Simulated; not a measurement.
# AlBH (quartet): correlated methods under varied settings at distance Al2–H3 = 4.292 Å, part 2 of 3

Gaussian basis; the settings change from run to run. Earlier steps stand in the parts before.

### 5 MRCISD+Q(relaxed)(5,4)/def2-SVP

Contents of in.yaml:

```yaml
crystal:
  periodic: [false, false, false]
  atoms:
    - {symbol: B, position_ang: [0.000000, 0.000000, -2.722000]}
    - {symbol: Al, position_ang: [0.000000, 0.000000, -0.785000]}
    - {symbol: H, position_ang: [0.000000, 0.000000, 3.507000]}
basis:
  gaussian: {orbitals: def2-SVP}
magnetization: {spin_polarized: false, initial_magnetization: 3}
correlation: {method: fic_mrcisd_q_relaxed, electrons: valence, active_space: {window: {electrons: 5, orbitals: 4}, states: [{multiplicity: 4, weights: [1, 1, 1]}]}}
```

Launch:

```sh
> dft run in.yaml --threads 1 --pin off --events-out ev --progress --plain --max-ram 2393MiB
```

Standard output:

```text
Functional definition: HF
  name "HF"
  cite "Fock, Z. Phys. 61, 126 (1930) doi:10.1007/BF01340294"
  parent pbe
  exchange = exact_x
  correlation = 0
578 factors; integrals over basis functions are off by at most 9.3e-8 eV
mean field evaluation 1: about -7259.4643 eV, gradient 6.5e0 eV
mean field evaluation 2: about -7259.4756 eV, gradient 6.5e0 eV
mean field evaluation 4: about -7260.0655 eV, gradient 3.0e0 eV
mean field evaluation 8: about -7260.2596 eV, gradient 7.1e-1 eV
mean field evaluation 16: about -7260.2808 eV, gradient 1.3e-5 eV
mean field evaluation 32: about -7260.5993 eV, gradient 1.9e-1 eV
mean field evaluation 64: about -7250.5269 eV, gradient 2.2e1 eV
mean field evaluation 96: about -7257.7906 eV, gradient 1.3e1 eV
mean field evaluation 128: about -7257.1927 eV, gradient 1.2e-4 eV
mean field evaluation 160: about -7260.3159 eV, gradient 1.6e0 eV
mean field evaluation 192: about -7260.5890 eV, gradient 5.2e-1 eV
mean field evaluation 224: about -7260.6031 eV, gradient 5.1e-2 eV
mean field evaluation 256: about -7259.9840 eV, gradient 2.9e0 eV
mean field evaluation 288: about -7257.8308 eV, gradient 2.5e-6 eV
mean field -7260.60324785 eV, -266.8222479449 hartree, gradient 1.4e-6 eV, S^2 3.750000; 19 other end points of the search recorded, 0 dependent functions left out
reference -7260.60324785 eV, -266.8222479449 hartree; 11, 8 occupied and 26, 29 virtual orbitals, 578 factors
state -7260.01730980 eV, -266.8007151185 hartree
state -7258.34980180 eV, -266.7394353298 hartree
state -7257.18955723 eV, -266.6967971284 hartree
contracted CI cycle   1: correlation 0.00000000 eV, 0.0000000000 hartree, residual 1.08e1 eV
contracted CI cycle   2: correlation -3.21390847 eV, -0.1181089579 hartree, residual 2.52e0 eV
contracted CI cycle   3: correlation -3.43748642 eV, -0.1263252960 hartree, residual 9.48e-1 eV
contracted CI cycle   4: correlation -3.47573464 eV, -0.1277308921 hartree, residual 4.01e-1 eV
contracted CI cycle   5: correlation -3.48268997 eV, -0.1279864958 hartree, residual 2.14e-1 eV
contracted CI cycle   6: correlation -3.48472541 eV, -0.1280612969 hartree, residual 1.35e-1 eV
contracted CI cycle   7: correlation -3.48577691 eV, -0.1280999389 hartree, residual 9.09e-2 eV
contracted CI cycle   8: correlation -3.48621327 eV, -0.1281159748 hartree, residual 5.74e-2 eV
contracted CI cycle   9: correlation -3.48639332 eV, -0.1281225912 hartree, residual 3.77e-2 eV
contracted CI cycle  10: correlation -3.48646403 eV, -0.1281251898 hartree, residual 2.36e-2 eV
contracted CI cycle  11: correlation -3.48648741 eV, -0.1281260489 hartree, residual 1.25e-2 eV
contracted CI cycle  12: correlation -3.48649338 eV, -0.1281262687 hartree, residual 6.34e-3 eV
contracted CI cycle  13: correlation -3.48649478 eV, -0.1281263200 hartree, residual 3.56e-3 eV
contracted CI cycle  14: correlation -3.48649530 eV, -0.1281263390 hartree, residual 1.84e-3 eV
contracted CI cycle  15: correlation -3.48649544 eV, -0.1281263441 hartree, residual 8.95e-4 eV
contracted CI cycle  16: correlation -3.48649547 eV, -0.1281263452 hartree, residual 4.73e-4 eV
state -7260.01730980 eV, -266.8007151185 hartree; corrected -7264.08182094 eV, -266.9500831482 hartree
contracted CI cycle   1: correlation 0.00000000 eV, 0.0000000000 hartree, residual 1.07e1 eV
contracted CI cycle   2: correlation -2.95483334 eV, -0.1085881225 hartree, residual 2.27e0 eV
contracted CI cycle   3: correlation -3.16519892 eV, -0.1163189149 hartree, residual 9.18e-1 eV
contracted CI cycle   4: correlation -3.20413558 eV, -0.1177498106 hartree, residual 4.42e-1 eV
contracted CI cycle   5: correlation -3.21300382 eV, -0.1180757126 hartree, residual 2.19e-1 eV
contracted CI cycle   6: correlation -3.21531934 eV, -0.1181608062 hartree, residual 1.24e-1 eV
contracted CI cycle   7: correlation -3.21637896 eV, -0.1181997467 hartree, residual 1.07e-1 eV
contracted CI cycle   8: correlation -3.21706791 eV, -0.1182250651 hartree, residual 8.48e-2 eV
contracted CI cycle   9: correlation -3.21735608 eV, -0.1182356552 hartree, residual 4.63e-2 eV
contracted CI cycle  10: correlation -3.21743414 eV, -0.1182385236 hartree, residual 2.09e-2 eV
contracted CI cycle  11: correlation -3.21745209 eV, -0.1182391835 hartree, residual 1.18e-2 eV
contracted CI cycle  12: correlation -3.21745706 eV, -0.1182393660 hartree, residual 6.93e-3 eV
contracted CI cycle  13: correlation -3.21745900 eV, -0.1182394372 hartree, residual 4.18e-3 eV
contracted CI cycle  14: correlation -3.21746000 eV, -0.1182394743 hartree, residual 2.96e-3 eV
contracted CI cycle  15: correlation -3.21746057 eV, -0.1182394951 hartree, residual 2.25e-3 eV
contracted CI cycle  16: correlation -3.21746086 eV, -0.1182395058 hartree, residual 1.73e-3 eV
contracted CI cycle  17: correlation -3.21746105 eV, -0.1182395128 hartree, residual 1.62e-3 eV
contracted CI cycle  18: correlation -3.21746122 eV, -0.1182395190 hartree, residual 1.62e-3 eV
contracted CI cycle  19: correlation -3.21746135 eV, -0.1182395237 hartree, residual 1.17e-3 eV
contracted CI cycle  20: correlation -3.21746141 eV, -0.1182395260 hartree, residual 7.01e-4 eV
contracted CI cycle  21: correlation -3.21746143 eV, -0.1182395267 hartree, residual 4.56e-4 eV
contracted CI cycle  22: correlation -3.21746144 eV, -0.1182395270 hartree, residual 2.77e-4 eV
contracted CI cycle  23: correlation -3.21746144 eV, -0.1182395271 hartree, residual 1.37e-4 eV
state -7258.34980180 eV, -266.7394353298 hartree; corrected -7262.08535318 eV, -266.8767143111 hartree
contracted CI cycle   1: correlation -0.00000000 eV, -0.0000000000 hartree, residual 1.11e1 eV
contracted CI cycle   2: correlation -3.32579840 eV, -0.1222208369 hartree, residual 2.72e0 eV
contracted CI cycle   3: correlation -3.63174053 eV, -0.1334640027 hartree, residual 1.18e0 eV
contracted CI cycle   4: correlation -3.70326252 eV, -0.1360923876 hartree, residual 7.96e-1 eV
contracted CI cycle   5: correlation -3.75365873 eV, -0.1379444139 hartree, residual 1.00e0 eV
contracted CI cycle   6: correlation -3.90063124 eV, -0.1433455543 hartree, residual 2.02e0 eV
contracted CI cycle   7: correlation -3.66674539 eV, -0.1347504075 hartree, residual 1.25e0 eV
contracted CI cycle   8: correlation -3.73395789 eV, -0.1372204216 hartree, residual 8.09e-1 eV
contracted CI cycle   9: correlation -3.77378068 eV, -0.1386838821 hartree, residual 7.18e-1 eV
contracted CI cycle  10: correlation -3.81688515 eV, -0.1402679419 hartree, residual 7.84e-1 eV
contracted CI cycle  11: correlation -3.89456682 eV, -0.1431226909 hartree, residual 1.36e0 eV
contracted CI cycle  12: correlation -3.72687394 eV, -0.1369600911 hartree, residual 1.31e0 eV
contracted CI cycle  13: correlation -3.78418941 eV, -0.1390663957 hartree, residual 6.76e-1 eV
contracted CI cycle  14: correlation -3.80881433 eV, -0.1399713450 hartree, residual 6.01e-1 eV
contracted CI cycle  15: correlation -3.50235623 eV, -0.1287092174 hartree, residual 3.44e0 eV
contracted CI cycle  16: correlation -3.74604417 eV, -0.1376645839 hartree, residual 7.34e-1 eV
contracted CI cycle  17: correlation -3.76992157 eV, -0.1385420624 hartree, residual 4.77e-1 eV
contracted CI cycle  18: correlation -3.84764288 eV, -0.1413982679 hartree, residual 1.74e0 eV
contracted CI cycle  19: correlation -3.73226123 eV, -0.1371580702 hartree, residual 7.44e-1 eV
contracted CI cycle  20: correlation -3.75343283 eV, -0.1379361122 hartree, residual 3.47e-1 eV
contracted CI cycle  21: correlation -3.76504918 eV, -0.1383630052 hartree, residual 3.68e-1 eV
contracted CI cycle  22: correlation -3.78061898 eV, -0.1389351850 hartree, residual 5.59e-1 eV
contracted CI cycle  23: correlation -3.73223278 eV, -0.1371570250 hartree, residual 9.11e-1 eV
contracted CI cycle  24: correlation -3.76104337 eV, -0.1382157946 hartree, residual 3.73e-1 eV
contracted CI cycle  25: correlation -3.76759014 eV, -0.1384563839 hartree, residual 1.80e-1 eV
contracted CI cycle  26: correlation -3.77083264 eV, -0.1385755436 hartree, residual 2.25e-1 eV
contracted CI cycle  27: correlation -3.78150528 eV, -0.1389677558 hartree, residual 6.59e-1 eV
contracted CI cycle  28: correlation -3.76563516 eV, -0.1383845395 hartree, residual 2.44e-1 eV
contracted CI cycle  29: correlation -3.76848396 eV, -0.1384892310 hartree, residual 1.33e-1 eV
contracted CI cycle  30: correlation -3.76964977 eV, -0.1385320740 hartree, residual 1.04e-1 eV
contracted CI cycle  31: correlation -3.77291034 eV, -0.1386518975 hartree, residual 3.72e-1 eV
contracted CI cycle  32: correlation -3.76696212 eV, -0.1384333046 hartree, residual 1.85e-1 eV
contracted CI cycle  33: correlation -3.76845141 eV, -0.1384880351 hartree, residual 9.64e-2 eV
contracted CI cycle  34: correlation -3.76939263 eV, -0.1385226241 hartree, residual 1.03e-1 eV
contracted CI cycle  35: correlation -3.77431974 eV, -0.1387036922 hartree, residual 5.65e-1 eV
contracted CI cycle  36: correlation -3.76686092 eV, -0.1384295854 hartree, residual 1.44e-1 eV
contracted CI cycle  37: correlation -3.76813188 eV, -0.1384762924 hartree, residual 9.12e-2 eV
contracted CI cycle  38: correlation -3.76879720 eV, -0.1385007426 hartree, residual 8.45e-2 eV
contracted CI cycle  39: correlation -3.76234326 eV, -0.1382635645 hartree, residual 8.28e-1 eV
contracted CI cycle  40: correlation -3.76779752 eV, -0.1384640049 hartree, residual 8.30e-2 eV
contracted CI cycle  41: correlation -3.76809476 eV, -0.1384749283 hartree, residual 3.61e-2 eV
contracted CI cycle  42: correlation -3.76829156 eV, -0.1384821605 hartree, residual 6.30e-2 eV
contracted CI cycle  43: correlation -3.74658881 eV, -0.1376845992 hartree, residual 2.25e0 eV
contracted CI cycle  44: correlation -3.76798296 eV, -0.1384708196 hartree, residual 5.32e-2 eV
contracted CI cycle  45: correlation -3.76811787 eV, -0.1384757776 hartree, residual 3.65e-2 eV
contracted CI cycle  46: correlation -3.76892885 eV, -0.1385055805 hartree, residual 1.96e-1 eV
contracted CI cycle  47: correlation -3.76765758 eV, -0.1384588622 hartree, residual 9.01e-2 eV
contracted CI cycle  48: correlation -3.76805993 eV, -0.1384736484 hartree, residual 4.48e-2 eV
contracted CI cycle  49: correlation -3.76815228 eV, -0.1384770420 hartree, residual 2.54e-2 eV
contracted CI cycle  50: correlation -3.76824605 eV, -0.1384804880 hartree, residual 3.98e-2 eV
contracted CI cycle  51: correlation -3.77124289 eV, -0.1385906198 hartree, residual 9.38e-1 eV
contracted CI cycle  52: correlation -3.76810453 eV, -0.1384752873 hartree, residual 4.11e-2 eV
contracted CI cycle  53: correlation -3.76817539 eV, -0.1384778914 hartree, residual 1.98e-2 eV
contracted CI cycle  54: correlation -3.76823014 eV, -0.1384799036 hartree, residual 3.22e-2 eV
contracted CI cycle  55: correlation -3.76844593 eV, -0.1384878335 hartree, residual 7.83e-2 eV
contracted CI cycle  56: correlation -3.76808345 eV, -0.1384745127 hartree, residual 5.44e-2 eV
contracted CI cycle  57: correlation -3.76818272 eV, -0.1384781606 hartree, residual 2.02e-2 eV
contracted CI cycle  58: correlation -3.76822756 eV, -0.1384798087 hartree, residual 2.70e-2 eV
contracted CI cycle  59: correlation -3.76843720 eV, -0.1384875129 hartree, residual 9.52e-2 eV
contracted CI cycle  60: correlation -3.76806843 eV, -0.1384739608 hartree, residual 4.72e-2 eV
contracted CI cycle  61: correlation -3.76816370 eV, -0.1384774617 hartree, residual 2.26e-2 eV
contracted CI cycle  62: correlation -3.76822879 eV, -0.1384798538 hartree, residual 3.52e-2 eV
contracted CI cycle  63: correlation -3.76842848 eV, -0.1384871924 hartree, residual 7.28e-2 eV
contracted CI cycle  64: correlation -3.76808168 eV, -0.1384744478 hartree, residual 5.00e-2 eV
contracted CI cycle  65: correlation -3.76817133 eV, -0.1384777421 hartree, residual 2.17e-2 eV
contracted CI cycle  66: correlation -3.76820993 eV, -0.1384791607 hartree, residual 2.15e-2 eV
contracted CI cycle  67: correlation -3.76826946 eV, -0.1384813483 hartree, residual 3.47e-2 eV
contracted CI cycle  68: correlation -3.76810290 eV, -0.1384752273 hartree, residual 6.04e-2 eV
contracted CI cycle  69: correlation -3.76819014 eV, -0.1384784333 hartree, residual 1.66e-2 eV
contracted CI cycle  70: correlation -3.76820998 eV, -0.1384791627 hartree, residual 1.40e-2 eV
contracted CI cycle  71: correlation -3.76822372 eV, -0.1384796677 hartree, residual 1.19e-2 eV
contracted CI cycle  72: correlation -3.76835276 eV, -0.1384844098 hartree, residual 1.39e-1 eV
contracted CI cycle  73: correlation -3.76820235 eV, -0.1384788822 hartree, residual 1.41e-2 eV
contracted CI cycle  74: correlation -3.76821400 eV, -0.1384793102 hartree, residual 9.20e-3 eV
contracted CI cycle  75: correlation -3.76821951 eV, -0.1384795128 hartree, residual 6.41e-3 eV
contracted CI cycle  76: correlation -3.76822418 eV, -0.1384796845 hartree, residual 1.04e-2 eV
contracted CI cycle  77: correlation -3.76820555 eV, -0.1384789996 hartree, residual 2.29e-2 eV
contracted CI cycle  78: correlation -3.76821774 eV, -0.1384794476 hartree, residual 5.58e-3 eV
contracted CI cycle  79: correlation -3.76821908 eV, -0.1384794971 hartree, residual 2.71e-3 eV
contracted CI cycle  80: correlation -3.76821992 eV, -0.1384795280 hartree, residual 4.02e-3 eV
contracted CI cycle  81: correlation -3.76825550 eV, -0.1384808353 hartree, residual 1.13e-1 eV
contracted CI cycle  82: correlation -3.76821862 eV, -0.1384794800 hartree, residual 3.72e-3 eV
contracted CI cycle  83: correlation -3.76821921 eV, -0.1384795019 hartree, residual 1.97e-3 eV
contracted CI cycle  84: correlation -3.76821955 eV, -0.1384795143 hartree, residual 2.03e-3 eV
contracted CI cycle  85: correlation -3.76822011 eV, -0.1384795349 hartree, residual 3.18e-3 eV
contracted CI cycle  86: correlation -3.76821885 eV, -0.1384794887 hartree, residual 4.55e-3 eV
contracted CI cycle  87: correlation -3.76821934 eV, -0.1384795065 hartree, residual 1.28e-3 eV
contracted CI cycle  88: correlation -3.76821950 eV, -0.1384795126 hartree, residual 1.36e-3 eV
contracted CI cycle  89: correlation -3.76821973 eV, -0.1384795209 hartree, residual 2.11e-3 eV
contracted CI cycle  90: correlation -3.76821879 eV, -0.1384794863 hartree, residual 5.32e-3 eV
contracted CI cycle  91: correlation -3.76821935 eV, -0.1384795071 hartree, residual 1.14e-3 eV
contracted CI cycle  92: correlation -3.76821948 eV, -0.1384795116 hartree, residual 1.40e-3 eV
contracted CI cycle  93: correlation -3.76821972 eV, -0.1384795207 hartree, residual 2.22e-3 eV
contracted CI cycle  94: correlation -3.76821907 eV, -0.1384794966 hartree, residual 3.37e-3 eV
contracted CI cycle  95: correlation -3.76821933 eV, -0.1384795062 hartree, residual 9.25e-4 eV
contracted CI cycle  96: correlation -3.76821942 eV, -0.1384795095 hartree, residual 1.19e-3 eV
contracted CI cycle  97: correlation -3.76821966 eV, -0.1384795185 hartree, residual 2.66e-3 eV
contracted CI cycle  98: correlation -3.76821921 eV, -0.1384795017 hartree, residual 2.05e-3 eV
contracted CI cycle  99: correlation -3.76821934 eV, -0.1384795066 hartree, residual 7.17e-4 eV
contracted CI cycle 100: correlation -3.76821939 eV, -0.1384795083 hartree, residual 7.76e-4 eV
contracted CI cycle 101: correlation -3.76821947 eV, -0.1384795114 hartree, residual 1.33e-3 eV
contracted CI cycle 102: correlation -3.76821920 eV, -0.1384795015 hartree, residual 2.58e-3 eV
contracted CI cycle 103: correlation -3.76821936 eV, -0.1384795072 hartree, residual 6.95e-4 eV
contracted CI cycle 104: correlation -3.76821940 eV, -0.1384795087 hartree, residual 6.66e-4 eV
contracted CI cycle 105: correlation -3.76821943 eV, -0.1384795098 hartree, residual 5.36e-4 eV
contracted CI cycle 106: correlation -3.76821950 eV, -0.1384795126 hartree, residual 1.81e-3 eV
contracted CI cycle 107: correlation -3.76821937 eV, -0.1384795078 hartree, residual 9.03e-4 eV
contracted CI cycle 108: correlation -3.76821941 eV, -0.1384795092 hartree, residual 4.84e-4 eV
contracted CI cycle 109: correlation -3.76821943 eV, -0.1384795097 hartree, residual 3.09e-4 eV
contracted CI cycle 110: correlation -3.76821944 eV, -0.1384795101 hartree, residual 5.14e-4 eV
contracted CI cycle 111: correlation -3.76821969 eV, -0.1384795195 hartree, residual 6.37e-3 eV
contracted CI cycle 112: correlation -3.76821942 eV, -0.1384795095 hartree, residual 4.61e-4 eV
contracted CI cycle 113: correlation -3.76821943 eV, -0.1384795098 hartree, residual 2.38e-4 eV
contracted CI cycle 114: correlation -3.76821943 eV, -0.1384795100 hartree, residual 2.14e-4 eV
contracted CI cycle 115: correlation -3.76821944 eV, -0.1384795102 hartree, residual 3.26e-4 eV
contracted CI cycle 116: correlation -3.76821942 eV, -0.1384795096 hartree, residual 6.70e-4 eV
contracted CI cycle 117: correlation -3.76821943 eV, -0.1384795099 hartree, residual 1.60e-4 eV
contracted CI cycle 118: correlation -3.76821943 eV, -0.1384795100 hartree, residual 1.36e-4 eV
contracted CI cycle 119: correlation -3.76821943 eV, -0.1384795100 hartree, residual 1.40e-4 eV
contracted CI cycle 120: correlation -3.76821945 eV, -0.1384795107 hartree, residual 1.68e-3 eV
contracted CI cycle 121: correlation -3.76821943 eV, -0.1384795099 hartree, residual 1.50e-4 eV
contracted CI cycle 122: correlation -3.76821943 eV, -0.1384795100 hartree, residual 1.13e-4 eV
contracted CI cycle 123: correlation -3.76821943 eV, -0.1384795100 hartree, residual 1.05e-4 eV
contracted CI cycle 124: correlation -3.76821944 eV, -0.1384795101 hartree, residual 3.59e-4 eV
contracted CI cycle 125: correlation -3.76821943 eV, -0.1384795099 hartree, residual 1.93e-4 eV
contracted CI cycle 126: correlation -3.76821943 eV, -0.1384795100 hartree, residual 1.15e-4 eV
contracted CI cycle 127: correlation -3.76821943 eV, -0.1384795100 hartree, residual 8.80e-5 eV
contracted CI cycle 128: correlation -3.76821944 eV, -0.1384795101 hartree, residual 3.31e-4 eV
contracted CI cycle 129: correlation -3.76821943 eV, -0.1384795099 hartree, residual 1.63e-4 eV
contracted CI cycle 130: correlation -3.76821943 eV, -0.1384795100 hartree, residual 8.61e-5 eV
contracted CI cycle 131: correlation -3.76821943 eV, -0.1384795100 hartree, residual 7.02e-5 eV
contracted CI cycle 132: correlation -3.76821944 eV, -0.1384795100 hartree, residual 3.62e-4 eV
contracted CI cycle 133: correlation -3.76821943 eV, -0.1384795099 hartree, residual 1.01e-4 eV
contracted CI cycle 134: correlation -3.76821943 eV, -0.1384795100 hartree, residual 6.17e-5 eV
contracted CI cycle 135: correlation -3.76821943 eV, -0.1384795100 hartree, residual 4.13e-5 eV
contracted CI cycle 136: correlation -3.76821943 eV, -0.1384795100 hartree, residual 1.05e-4 eV
contracted CI cycle 137: correlation -3.76821943 eV, -0.1384795100 hartree, residual 9.69e-5 eV
contracted CI cycle 138: correlation -3.76821943 eV, -0.1384795100 hartree, residual 4.00e-5 eV
contracted CI cycle 139: correlation -3.76821943 eV, -0.1384795100 hartree, residual 2.39e-5 eV
contracted CI cycle 140: correlation -3.76821943 eV, -0.1384795100 hartree, residual 3.51e-5 eV
contracted CI cycle 141: correlation -3.76821943 eV, -0.1384795097 hartree, residual 2.43e-3 eV
contracted CI cycle 142: correlation -3.76821943 eV, -0.1384795100 hartree, residual 3.17e-5 eV
contracted CI cycle 143: correlation -3.76821943 eV, -0.1384795100 hartree, residual 1.44e-5 eV
contracted CI cycle 144: correlation -3.76821943 eV, -0.1384795100 hartree, residual 1.57e-5 eV
contracted CI cycle 145: correlation -3.76821943 eV, -0.1384795100 hartree, residual 3.52e-5 eV
contracted CI cycle 146: correlation -3.76821943 eV, -0.1384795100 hartree, residual 3.09e-5 eV
contracted CI cycle 147: correlation -3.76821943 eV, -0.1384795100 hartree, residual 1.20e-5 eV
contracted CI cycle 148: correlation -3.76821943 eV, -0.1384795100 hartree, residual 1.24e-5 eV
contracted CI cycle 149: correlation -3.76821943 eV, -0.1384795100 hartree, residual 1.22e-5 eV
contracted CI cycle 150: correlation -3.76821943 eV, -0.1384795100 hartree, residual 1.71e-4 eV
contracted CI cycle 151: correlation -3.76821943 eV, -0.1384795100 hartree, residual 1.37e-5 eV
contracted CI cycle 152: correlation -3.76821943 eV, -0.1384795100 hartree, residual 1.04e-5 eV
contracted CI cycle 153: correlation -3.76821943 eV, -0.1384795100 hartree, residual 8.56e-6 eV
state -7257.18955723 eV, -266.6967971284 hartree; corrected -7262.64685984 eV, -266.8973493003 hartree
Total energy: -7262.93801132 eV, -266.9080489198 hartree
```

Wall time 4.2 s (1 thread of Arm Neoverse V1, shared host).

From the report: 4 determinants; active occupations (of the averaged states) 1.33, 1.33, 1.33, 1.00.

### 6 NEVPT4(SD)(7,5)/6-31G

Contents of in.yaml:

```yaml
crystal:
  periodic: [false, false, false]
  atoms:
    - {symbol: B, position_ang: [0.000000, 0.000000, -2.722000]}
    - {symbol: Al, position_ang: [0.000000, 0.000000, -0.785000]}
    - {symbol: H, position_ang: [0.000000, 0.000000, 3.507000]}
basis:
  gaussian: {orbitals: 6-31G}
magnetization: {spin_polarized: false, initial_magnetization: 3}
correlation: {method: fic_nevpt4_sd, electrons: outside_noble_gas, active_space: {window: {electrons: 7, orbitals: 5}}}
scf: {lower_state_search: off}
```

Same command.

Standard output, cut to the lines that bear on the results:

```text
Functional definition: HF
  name "HF"
  cite "Fock, Z. Phys. 61, 126 (1930) doi:10.1007/BF01340294"
  parent pbe
[...]
297 factors; integrals over basis functions are off by at most 1.0e-4 eV
[...]
mean field -7262.17273632 eV, -266.8799255823 hartree, gradient 8.7e-6 eV, S^2 3.750000; 0 other end points of the search recorded, 0 dependent functions left out
reference -7262.17273632 eV, -266.8799255823 hartree; 11, 8 occupied and 13, 16 virtual orbitals, 297 factors
state -7262.50421154 eV, -266.8921070718 hartree
state -7262.50421154 eV, -266.8921070718 hartree; corrected -7264.26966885 eV, -266.9569864314 hartree
Total energy: -7264.26966885 eV, -266.9569864314 hartree
Checks for a lower state left out: stability, starts, cluster_reference, orbital_swaps, neighbouring_geometries, increment
```

It took 0.45 s on 1 thread of Arm Neoverse V1, shared host.

From the report: 6 determinants; active occupations 2.00, 2.00, 1.00, 1.00, 1.00.

[end of part 2 of 3]
